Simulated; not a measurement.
Ta$_{5}$Si$_{3}$ in space group I4/mcm (No. 140; Si on 4a, Ta on 16l, Si on 8h, Ta on 4c), LDA (plane waves, PAW), all energies at zero smearing, with the estimated change up to a 700 eV cutoff added, with one set of potentials and settings (totals compare only within such a set). Cell of 16 atoms (6 Si, 10 Ta): -100488.512 eV.

```tsv
element	reference phase	E (eV/atom)
Si	Fd-3m, 2 atoms in the cell	-608.6481
Ta	Im-3m, 1 atoms in the cell	-9682.6136
```

Formation energy per atom, worked out: (-100488.512 − 6×(-608.6481) − 10×(-9682.6136))/16 = -0.655 eV/atom (-63 kJ per mol of atoms), at 0 K, without zero-point energy or fitted corrections.

Measured, for comparison: ΔH_f (eV/atom) -0.39 [room temperature; 298 K; as given in Amanda Wang, Ryan Kingsbury, Matthew McDermott et al., Scientific Reports (2021), doi:10.1038/s41598-021-94550-5] against -0.66. The calculation is for a static lattice.

The workflow started from an entry of the Crystallography Open Database (COD). Its standing as an ambient phase is unchecked. The cell was relaxed with LDA under the symmetry of its start; its stability against distortions is not shown here. The run is not spin-polarised. The references are the lowest solids computed at this level, not always the standard phases. Spin–orbit coupling is left out wherever it is not named.

Potentials: the later of the program's two PAW sets.
